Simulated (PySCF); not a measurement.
# CH₂F₂: spin-spin couplings and electronic excitations at several levels of theory, part 1 of 2

Aim: compute the spin-spin couplings and electronic excitations of CH₂F₂ (`FCF`) at several levels, and see how far they spread and what each costs.

The runs use PySCF 2.14.0, with density-fitted response routines of our own; the level of theory stands in each step. All values are computed, except where a source is named. Atoms count from 0, in the outputs and in this text.

**Experimental background.**

From NIST CCCBDB Release 22 (SRD 101), experimental dipoles, for the gas: dipole moment 1.97 D.

NIST CCCBDB Release 22 (SRD 101), experimental polarizabilities reports, for the gas: polarisability 2.761 Å³.

The results are compared with them further down.

## (1) Starting geometry

5 atoms, charge 0, multiplicity 1; geometry from: MMFF94s. The atoms were then displaced at random by about 0.03 Å, so the start is not that level's minimum.

Bonds of the start (Å): F0–C1 1.33, C1–F2 1.32, C1–H3 1.10, C1–H4 1.11.

## (2) Geometry optimisation at PBE0-D3(BJ)/def2-SVP

The job: settings as JSON, then the geometry in Å.

```
{"job": {"xc": "PBE0", "basis": "def2-SVP", "d3": "d3bj", "grid": 1, "shake": 0.03, "kind": "geom"}, "charge": 0, "multiplicity": 1}
F     -1.005250    -0.834830    -0.056460
C     -0.019330     0.062000     0.001850
F      1.049790    -0.696750    -0.116300
H      0.090760     0.594610     0.961940
H     -0.041130     0.764500    -0.853150
```

Run with:

```console
$ OMP_NUM_THREADS=1 python probes_run.py task.json out
```

The driver reads the jobs from task.json and runs them one after another.

Output:

```text
step   0  E = -238.55628564  max force = 0.043688
step   1  E = -238.54806022  max force = 0.055867
step   2  E = -238.55916371  max force = 0.032235
step   3  E = -238.56227261  max force = 0.015081
step   4  E = -238.56283011  max force = 0.003930
step   5  E = -238.56287024  max force = 0.001873
step   6  E = -238.56287571  max force = 0.000561
step   7  E = -238.56287641  max force = 0.000118
optimisation converged
```

It took 5 s on 1 thread of Arm Neoverse V1, shared host; peak memory 0.25 GiB.

The steps of the relaxation: (the energy doesn't fall at every step)

```csv
step,energy from step 0 (eV),largest force component (eV/Å)
0,0.0000,2.2465
1,0.2238,2.8728
2,-0.0783,1.6576
3,-0.1629,0.7755
4,-0.1781,0.2021
5,-0.1792,0.0963
6,-0.1793,0.0288
7,-0.1793,0.0061
```

Distances of close pairs at the start and the end, largest changes first:

```csv
bond,before (Å),after (Å),change (Å)
C1–F2,1.316,1.344,+0.028
F0–C1,1.334,1.344,+0.010
C1–H4,1.107,1.105,-0.002
C1–H3,1.103,1.105,+0.001
```

The next job starts from the end point, and lists it.

```csv
at the end point,value
point group (found at 0.08 Å tolerance),C2v
"rotational constants (GHz, main isotopes)","50.253, 10.685, 9.361"
dipole moment (D),1.80
```

## (3) Spin-spin couplings: CAM-B3LYP/pcJ-1

The job: settings as JSON, then the geometry in Å.

```
{"job": {"kind": "j", "xc": "CAM-B3LYP", "basis": "pcJ-1"}, "charge": 0, "multiplicity": 1}
F     -0.483765     1.083317     0.479497
C     -0.020399    -0.071461    -0.028773
F      1.317957    -0.004250    -0.131174
H     -0.451040    -0.220052    -1.035003
H     -0.287938    -0.897945     0.653557
```

Level: CAM-B3LYP/pcJ-1 indirect spin-spin coupling, non-relativistic, gas phase.

Output:

```text
coarse grid: 4504 points
cycle   1  E = -238.8169404603  dE =  2.836e-01  |g| = 6.984e-01  |ddm| = 1.577e+00
cycle   2  E = -238.7887772966  dE =  2.816e-02  |g| = 8.778e-01  |ddm| = 6.520e-01
cycle   3  E = -238.8948104106  dE = -1.060e-01  |g| = 3.210e-02  |ddm| = 3.434e-01
cycle   4  E = -238.8949442935  dE = -1.339e-04  |g| = 1.103e-02  |ddm| = 2.059e-02
cycle   5  E = -238.8949649708  dE = -2.068e-05  |g| = 2.624e-03  |ddm| = 7.699e-03
cycle   6  E = -238.8949665051  dE = -1.534e-06  |g| = 2.780e-04  |ddm| = 1.975e-03
final grid: 45160 points
cycle   7  E = -238.9214720678  dE = -9.015e-05  |g| = 3.506e-03  |ddm| = 5.813e-03
cycle   8  E = -238.9214716701  dE =  3.977e-07  |g| = 3.772e-03  |ddm| = 2.758e-03
cycle   9  E = -238.9214736239  dE = -1.954e-06  |g| = 2.945e-04  |ddm| = 1.491e-03
cycle  10  E = -238.9214736332  dE = -9.309e-09  |g| = 1.019e-04  |ddm| = 1.744e-04
cycle  11  E = -238.9214736351  dE = -1.934e-09  |g| = 6.775e-06  |ddm| = 5.878e-05
cycle  12  E = -238.9214736351  dE = -1.489e-11  |g| = 1.352e-06  |ddm| = 7.939e-06
converged SCF energy = -238.9214736351

Indirect spin-spin couplings (Hz)
  i      j    bonds     total        FC       PSO       DSO        SD
  0 F    1 C    1   -292.957  -296.231   -10.602     0.765    13.110
  0 F    2 F    2    312.796    56.841   160.641    -1.146    96.460
  0 F    3 H    2     56.341    58.885     2.355    -1.546    -3.352
  0 F    4 H    2     56.344    58.886     2.356    -1.546    -3.352
  1 C    2 F    1   -292.947  -296.183   -10.628     0.765    13.099
  1 C    3 H    1    181.493   180.864    -0.747     1.157     0.218
  1 C    4 H    1    181.504   180.876    -0.747     1.157     0.218
  2 F    3 H    2     56.336    58.881     2.353    -1.546    -3.352
  2 F    4 H    2     56.338    58.880     2.355    -1.546    -3.351
  3 H    4 H    2      0.821     0.388     2.465    -2.384     0.352
```

Run time: 4.2 s. Hardware: 1 thread of Arm Neoverse V1, shared host; peak memory 0.35 GiB.

A choice of the couplings up to four bonds, sorted by the number of bonds, with means over like pairs; isotopes 13C, 19F, 1H:

```csv
pair,bonds,J (Hz),Fermi contact (Hz),measured size
F0–C1,1,-293.0,-296.2,234.6
C1–H3,1,181.5,180.9,184.5
F0–F2,2,312.8,56.8,–
F0–H3,2,56.3,58.9,50.2
```

Measured values: liquid or solution (compiled); San Fabian, Garcia de la Vega, Suardiaz et al., Magn. Reson. Chem. 2013, 51, 775 (SI); gas, zero-density limit; Jackowski, Slowinski, Molecules 2023, 28, 1499.

## (4) Spin-spin couplings: BHandHLYP/pcJ-1

The job: settings as JSON, then the geometry in Å.

```
{"job": {"kind": "j", "xc": "BHandHLYP", "basis": "pcJ-1"}, "charge": 0, "multiplicity": 1}
F     -0.483765     1.083317     0.479497
C     -0.020399    -0.071461    -0.028773
F      1.317957    -0.004250    -0.131174
H     -0.451040    -0.220052    -1.035003
H     -0.287938    -0.897945     0.653557
```

Method: BHandHLYP/pcJ-1 indirect spin-spin coupling, non-relativistic, gas phase.

Output:

```text
coarse grid: 4504 points
cycle   1  E = -238.7958676133  dE =  2.770e-01  |g| = 6.601e-01  |ddm| = 1.572e+00
cycle   2  E = -238.7929697286  dE =  2.898e-03  |g| = 7.252e-01  |ddm| = 5.777e-01
cycle   3  E = -238.8676968231  dE = -7.473e-02  |g| = 2.989e-02  |ddm| = 2.950e-01
cycle   4  E = -238.8678383987  dE = -1.416e-04  |g| = 1.134e-02  |ddm| = 2.241e-02
cycle   5  E = -238.8678631067  dE = -2.471e-05  |g| = 2.275e-03  |ddm| = 8.366e-03
cycle   6  E = -238.8678643069  dE = -1.200e-06  |g| = 2.594e-04  |ddm| = 1.788e-03
final grid: 45160 points
cycle   7  E = -238.8849324797  dE = -3.925e-05  |g| = 2.519e-03  |ddm| = 4.611e-03
cycle   8  E = -238.8849324934  dE = -1.368e-08  |g| = 2.399e-03  |ddm| = 1.942e-03
cycle   9  E = -238.8849332987  dE = -8.053e-07  |g| = 1.898e-04  |ddm| = 9.768e-04
cycle  10  E = -238.8849333030  dE = -4.263e-09  |g| = 5.835e-05  |ddm| = 1.101e-04
cycle  11  E = -238.8849333036  dE = -6.334e-10  |g| = 4.780e-06  |ddm| = 3.496e-05
converged SCF energy = -238.8849333036

Indirect spin-spin couplings (Hz)
  i      j    bonds     total        FC       PSO       DSO        SD
  0 F    1 C    1   -262.349  -267.138    -9.267     0.765    13.291
  0 F    2 F    2    369.107   125.482   151.320    -1.144    93.449
  0 F    3 H    2     63.001    65.552     2.564    -1.555    -3.561
  0 F    4 H    2     63.011    65.561     2.565    -1.555    -3.561
  1 C    2 F    1   -262.332  -267.084    -9.293     0.765    13.280
  1 C    3 H    1    197.781   197.239    -0.718     1.140     0.120
  1 C    4 H    1    197.796   197.254    -0.718     1.140     0.120
  2 F    3 H    2     63.002    65.555     2.563    -1.555    -3.561
  2 F    4 H    2     63.004    65.554     2.565    -1.555    -3.560
  3 H    4 H    2     -0.693    -1.147     2.486    -2.413     0.382
```

Wall time 3.9 s (1 thread of Arm Neoverse V1, shared host); peak memory 0.35 GiB.

This run: J(F0,F2) 369.1 Hz, J(F0,C1) -262.3 Hz, J(C1,H3) 197.8 Hz (means over like pairs).

## (5) J couplings: B3LYP/pcJ-0

The job: settings as JSON, then the geometry in Å.

```
{"job": {"kind": "j", "xc": "B3LYP", "basis": "pcJ-0"}, "charge": 0, "multiplicity": 1}
F     -0.483765     1.083317     0.479497
C     -0.020399    -0.071461    -0.028773
F      1.317957    -0.004250    -0.131174
H     -0.451040    -0.220052    -1.035003
H     -0.287938    -0.897945     0.653557
```

With the program's defaults for keys left out, this is: B3LYP/pcJ-0 indirect spin-spin coupling, non-relativistic, gas phase.

Output:

```text
coarse grid: 4504 points
cycle   1  E = -238.4557154456  dE =  8.110e-02  |g| = 6.829e-01  |ddm| = 1.984e+00
cycle   2  E = -238.3985785141  dE =  5.714e-02  |g| = 9.439e-01  |ddm| = 9.939e-01
cycle   3  E = -238.5352365621  dE = -1.367e-01  |g| = 1.945e-02  |ddm| = 5.391e-01
cycle   4  E = -238.5352686293  dE = -3.207e-05  |g| = 1.206e-02  |ddm| = 2.540e-02
cycle   5  E = -238.5353030459  dE = -3.442e-05  |g| = 5.246e-04  |ddm| = 1.138e-02
cycle   6  E = -238.5353031053  dE = -5.939e-08  |g| = 4.734e-05  |ddm| = 6.148e-04
final grid: 45160 points
cycle   7  E = -238.4727456775  dE = -6.381e-05  |g| = 3.137e-03  |ddm| = 4.489e-03
cycle   8  E = -238.4727459574  dE = -2.799e-07  |g| = 1.612e-03  |ddm| = 2.948e-03
cycle   9  E = -238.4727464067  dE = -4.493e-07  |g| = 4.364e-04  |ddm| = 1.669e-03
cycle  10  E = -238.4727464400  dE = -3.334e-08  |g| = 1.511e-04  |ddm| = 3.731e-04
cycle  11  E = -238.4727464431  dE = -3.117e-09  |g| = 2.680e-06  |ddm| = 8.729e-05
cycle  12  E = -238.4727464431  dE = -1.023e-12  |g| = 1.952e-06  |ddm| = 2.919e-06
converged SCF energy = -238.4727464431

Indirect spin-spin couplings (Hz)
  i      j    bonds     total        FC       PSO       DSO        SD
  0 F    1 C    1   -407.153  -404.291   -15.222     0.945    11.415
  0 F    2 F    2    222.680   -51.692   170.048    -0.816   105.141
  0 F    3 H    2     40.118    40.270     4.207    -1.219    -3.139
  0 F    4 H    2     40.121    40.271     4.208    -1.219    -3.139
  1 C    2 F    1   -407.180  -404.280   -15.248     0.945    11.404
  1 C    3 H    1    149.818   149.321    -0.537     1.263    -0.228
  1 C    4 H    1    149.837   149.340    -0.537     1.262    -0.228
  2 F    3 H    2     40.124    40.278     4.205    -1.219    -3.140
  2 F    4 H    2     40.121    40.271     4.207    -1.219    -3.138
  3 H    4 H    2      0.465     0.751     1.387    -2.111     0.438
```

Run time: 1.8 s. Hardware: 1 thread of Arm Neoverse V1, shared host; peak memory 0.35 GiB.

In short: J(F0,C1) -407.2 Hz, J(F0,F2) 222.7 Hz, J(C1,H3) 149.8 Hz (means over like pairs).

## (6) Indirect couplings: B3LYP/pcJ-2

The job, as its differences from that of step 5:

```diff
@@ -1,2 +1,2 @@
-{"job": {"kind": "j", "xc": "B3LYP", "basis": "pcJ-0"}, "charge": 0, "multiplicity": 1}
+{"job": {"kind": "j", "xc": "B3LYP", "basis": "pcJ-2"}, "charge": 0, "multiplicity": 1}
 F     -0.483765     1.083317     0.479497
```

Method: B3LYP/pcJ-2 indirect spin-spin coupling, non-relativistic, gas phase.

Output:

```text
coarse grid: 4504 points
cycle   1  E = -239.0428793641  dE =  2.830e-01  |g| = 6.687e-01  |ddm| = 1.328e+00
cycle   2  E = -238.9491472792  dE =  9.373e-02  |g| = 1.063e+00  |ddm| = 6.412e-01
cycle   3  E = -239.1072783274  dE = -1.581e-01  |g| = 3.332e-02  |ddm| = 3.888e-01
cycle   4  E = -239.1074105853  dE = -1.323e-04  |g| = 7.810e-03  |ddm| = 1.417e-02
cycle   5  E = -239.1074170653  dE = -6.480e-06  |g| = 2.665e-03  |ddm| = 4.186e-03
final grid: 45160 points
cycle   6  E = -239.1032098201  dE = -6.859e-05  |g| = 6.504e-03  |ddm| = 2.671e-02
cycle   7  E = -239.1032057387  dE =  4.081e-06  |g| = 8.255e-03  |ddm| = 5.584e-03
cycle   8  E = -239.1032178283  dE = -1.209e-05  |g| = 1.102e-03  |ddm| = 3.040e-03
cycle   9  E = -239.1032179935  dE = -1.652e-07  |g| = 2.583e-04  |ddm| = 6.034e-04
cycle  10  E = -239.1032180030  dE = -9.553e-09  |g| = 2.962e-05  |ddm| = 1.084e-04
cycle  11  E = -239.1032180031  dE = -6.264e-11  |g| = 1.850e-05  |ddm| = 1.596e-05
converged SCF energy = -239.1032180031

Indirect spin-spin couplings (Hz)
  i      j    bonds     total        FC       PSO       DSO        SD
  0 F    1 C    1   -311.612  -312.098   -13.049     0.731    12.804
  0 F    2 F    2    287.098    47.758   146.922    -1.202    93.620
  0 F    3 H    2     59.100    61.826     2.490    -1.586    -3.630
  0 F    4 H    2     59.121    61.846     2.491    -1.586    -3.631
  1 C    2 F    1   -311.612  -312.059   -13.076     0.731    12.792
  1 C    3 H    1    185.737   185.118    -0.806     1.148     0.277
  1 C    4 H    1    185.751   185.133    -0.806     1.148     0.276
  2 F    3 H    2     59.123    61.850     2.489    -1.586    -3.630
  2 F    4 H    2     59.118    61.843     2.490    -1.586    -3.629
  3 H    4 H    2      2.157     1.553     2.488    -2.398     0.513
```

It took 10 s on 1 thread of Arm Neoverse V1, shared host; peak memory 0.76 GiB.

Key values: J(F0,C1) -311.6 Hz, J(F0,F2) 287.1 Hz, J(C1,H3) 185.7 Hz (means over like pairs).

## (7) Indirect couplings: B3LYP/aug-cc-pVTZ-J

The job: settings as JSON, then the geometry in Å.

```
{"job": {"kind": "j", "xc": "B3LYP", "basis": "aug-cc-pVTZ-J"}, "charge": 0, "multiplicity": 1}
F     -0.483765     1.083317     0.479497
C     -0.020399    -0.071461    -0.028773
F      1.317957    -0.004250    -0.131174
H     -0.451040    -0.220052    -1.035003
H     -0.287938    -0.897945     0.653557
```

Method: B3LYP/aug-cc-pVTZ-J indirect spin-spin coupling, non-relativistic, gas phase.

Output:

```text
coarse grid: 4504 points
cycle   1  E = -239.0325248546  dE =  2.825e-01  |g| = 6.574e-01  |ddm| = 2.122e+00
cycle   2  E = -238.9397315755  dE =  9.279e-02  |g| = 1.052e+00  |ddm| = 9.867e-01
cycle   3  E = -239.0952002739  dE = -1.555e-01  |g| = 3.408e-02  |ddm| = 6.098e-01
cycle   4  E = -239.0953357528  dE = -1.355e-04  |g| = 9.183e-03  |ddm| = 2.687e-02
cycle   5  E = -239.0953458444  dE = -1.009e-05  |g| = 3.261e-03  |ddm| = 9.199e-03
cycle   6  E = -239.0953481654  dE = -2.321e-06  |g| = 2.371e-04  |ddm| = 3.127e-03
final grid: 45160 points
cycle   7  E = -239.0915588455  dE = -9.957e-05  |g| = 5.659e-03  |ddm| = 6.127e-02
cycle   8  E = -239.0915540439  dE =  4.802e-06  |g| = 7.916e-03  |ddm| = 8.313e-03
cycle   9  E = -239.0915630223  dE = -8.978e-06  |g| = 5.662e-04  |ddm| = 4.797e-03
cycle  10  E = -239.0915630557  dE = -3.343e-08  |g| = 2.690e-04  |ddm| = 6.088e-04
cycle  11  E = -239.0915630703  dE = -1.456e-08  |g| = 2.636e-05  |ddm| = 2.459e-04
cycle  12  E = -239.0915630704  dE = -8.436e-11  |g| = 6.454e-06  |ddm| = 1.383e-05
converged SCF energy = -239.0915630704

Indirect spin-spin couplings (Hz)
  i      j    bonds     total        FC       PSO       DSO        SD
  0 F    1 C    1   -318.091  -317.592   -12.454     0.756    11.200
  0 F    2 F    2    275.027    51.606   140.710    -1.157    83.868
  0 F    3 H    2     59.508    62.286     2.140    -1.547    -3.371
  0 F    4 H    2     59.534    62.311     2.141    -1.547    -3.371
  1 C    2 F    1   -318.082  -317.548   -12.479     0.756    11.190
  1 C    3 H    1    188.079   187.593    -0.852     1.151     0.187
  1 C    4 H    1    188.093   187.607    -0.852     1.150     0.187
  2 F    3 H    2     59.540    62.319     2.138    -1.547    -3.371
  2 F    4 H    2     59.532    62.309     2.140    -1.547    -3.370
  3 H    4 H    2      1.921     1.517     2.269    -2.375     0.510
```

It took 8.4 s on 1 thread of Arm Neoverse V1, shared host; peak memory 0.56 GiB.

Key values: J(F0,C1) -318.1 Hz, J(F0,F2) 275.0 Hz, J(C1,H3) 188.1 Hz (means over like pairs).

## (8) Spin-spin couplings: B3LYP/def2-TZVP

The job: settings as JSON, then the geometry in Å.

```
{"job": {"kind": "j", "xc": "B3LYP", "basis": "def2-TZVP"}, "charge": 0, "multiplicity": 1}
F     -0.483765     1.083317     0.479497
C     -0.020399    -0.071461    -0.028773
F      1.317957    -0.004250    -0.131174
H     -0.451040    -0.220052    -1.035003
H     -0.287938    -0.897945     0.653557
```

Method: B3LYP/def2-TZVP indirect spin-spin coupling, non-relativistic, gas phase.

Output:

```text
coarse grid: 4504 points
cycle   1  E = -239.0291716907  dE =  2.901e-01  |g| = 6.607e-01  |ddm| = 1.520e+00
cycle   2  E = -238.9359653280  dE =  9.321e-02  |g| = 1.050e+00  |ddm| = 7.476e-01
cycle   3  E = -239.0937662937  dE = -1.578e-01  |g| = 2.886e-02  |ddm| = 4.506e-01
cycle   4  E = -239.0938794912  dE = -1.132e-04  |g| = 6.354e-03  |ddm| = 1.562e-02
cycle   5  E = -239.0938842275  dE = -4.736e-06  |g| = 1.844e-03  |ddm| = 4.548e-03
final grid: 45160 points
cycle   6  E = -239.0950633313  dE = -3.474e-05  |g| = 5.181e-03  |ddm| = 2.370e-02
cycle   7  E = -239.0950606950  dE =  2.636e-06  |g| = 6.608e-03  |ddm| = 5.869e-03
cycle   8  E = -239.0950686524  dE = -7.957e-06  |g| = 8.802e-04  |ddm| = 3.081e-03
cycle   9  E = -239.0950687635  dE = -1.112e-07  |g| = 1.444e-04  |ddm| = 5.570e-04
cycle  10  E = -239.0950687665  dE = -2.936e-09  |g| = 2.369e-05  |ddm| = 7.769e-05
cycle  11  E = -239.0950687665  dE = -3.251e-11  |g| = 1.697e-05  |ddm| = 1.664e-05
converged SCF energy = -239.0950687665

Indirect spin-spin couplings (Hz)
  i      j    bonds     total        FC       PSO       DSO        SD
  0 F    1 C    1   -338.053  -337.746   -12.427     0.784    11.336
  0 F    2 F    2    239.527    15.724   138.548    -1.119    86.374
  0 F    3 H    2     51.764    55.145     1.602    -1.504    -3.478
  0 F    4 H    2     51.799    55.180     1.603    -1.504    -3.479
  1 C    2 F    1   -338.048  -337.706   -12.452     0.784    11.326
  1 C    3 H    1    176.299   175.575    -0.416     1.157    -0.017
  1 C    4 H    1    176.309   175.586    -0.416     1.157    -0.017
  2 F    3 H    2     51.804    55.187     1.600    -1.504    -3.479
  2 F    4 H    2     51.796    55.176     1.602    -1.504    -3.478
  3 H    4 H    2      1.346     1.384     1.879    -2.329     0.412
```

It took 4.4 s on 1 thread of Arm Neoverse V1, shared host; peak memory 0.39 GiB.

The basis is not made for couplings: without tight functions at the nuclei these values are rough.

In short: J(F0,C1) -338.1 Hz, J(F0,F2) 239.5 Hz, J(C1,H3) 176.3 Hz (means over like pairs).

## (9) Indirect couplings: B3LYP/cc-pVTZ

The job: settings as JSON, then the geometry in Å.

```
{"job": {"kind": "j", "xc": "B3LYP", "basis": "cc-pVTZ"}, "charge": 0, "multiplicity": 1}
F     -0.483765     1.083317     0.479497
C     -0.020399    -0.071461    -0.028773
F      1.317957    -0.004250    -0.131174
H     -0.451040    -0.220052    -1.035003
H     -0.287938    -0.897945     0.653557
```

Level: B3LYP/cc-pVTZ indirect spin-spin coupling, non-relativistic, gas phase.

Output:

```text
coarse grid: 4504 points
cycle   1  E = -239.0197976252  dE =  2.859e-01  |g| = 6.678e-01  |ddm| = 4.070e+00
cycle   2  E = -238.9293685700  dE =  9.043e-02  |g| = 1.052e+00  |ddm| = 1.672e+00
cycle   3  E = -239.0847544414  dE = -1.554e-01  |g| = 2.757e-02  |ddm| = 1.027e+00
cycle   4  E = -239.0848620280  dE = -1.076e-04  |g| = 5.445e-03  |ddm| = 3.516e-02
cycle   5  E = -239.0848662606  dE = -4.233e-06  |g| = 3.488e-04  |ddm| = 6.179e-03
final grid: 45160 points
cycle   6  E = -239.0812242606  dE = -3.668e-05  |g| = 5.455e-03  |ddm| = 3.885e-02
cycle   7  E = -239.0812194412  dE =  4.819e-06  |g| = 7.929e-03  |ddm| = 1.455e-02
cycle   8  E = -239.0812286145  dE = -9.173e-06  |g| = 4.007e-04  |ddm| = 8.355e-03
cycle   9  E = -239.0812286365  dE = -2.201e-08  |g| = 1.666e-04  |ddm| = 7.999e-04
cycle  10  E = -239.0812286420  dE = -5.429e-09  |g| = 2.307e-05  |ddm| = 2.701e-04
cycle  11  E = -239.0812286420  dE = -4.843e-11  |g| = 1.320e-05  |ddm| = 2.866e-05
converged SCF energy = -239.0812286420

Indirect spin-spin couplings (Hz)
  i      j    bonds     total        FC       PSO       DSO        SD
  0 F    1 C    1   -296.133  -297.219   -11.276     0.787    11.574
  0 F    2 F    2    248.833    24.686   139.166    -1.113    86.093
  0 F    3 H    2     40.696    44.040     1.615    -1.516    -3.442
  0 F    4 H    2     40.709    44.051     1.616    -1.516    -3.442
  1 C    2 F    1   -296.143  -297.192   -11.302     0.787    11.564
  1 C    3 H    1    164.153   163.178    -0.451     1.138     0.288
  1 C    4 H    1    164.173   163.199    -0.451     1.138     0.288
  2 F    3 H    2     40.707    44.052     1.613    -1.516    -3.442
  2 F    4 H    2     40.705    44.047     1.615    -1.516    -3.441
  3 H    4 H    2      2.019     1.797     2.083    -2.372     0.512
```

Run time: 5 s. Hardware: 1 thread of Arm Neoverse V1, shared host; peak memory 0.41 GiB.

The basis is not made for couplings: without tight functions at the nuclei these values are rough.

In short: J(F0,C1) -296.1 Hz, J(F0,F2) 248.8 Hz, J(C1,H3) 164.2 Hz (means over like pairs).

(Continued in part 2 of 2.)
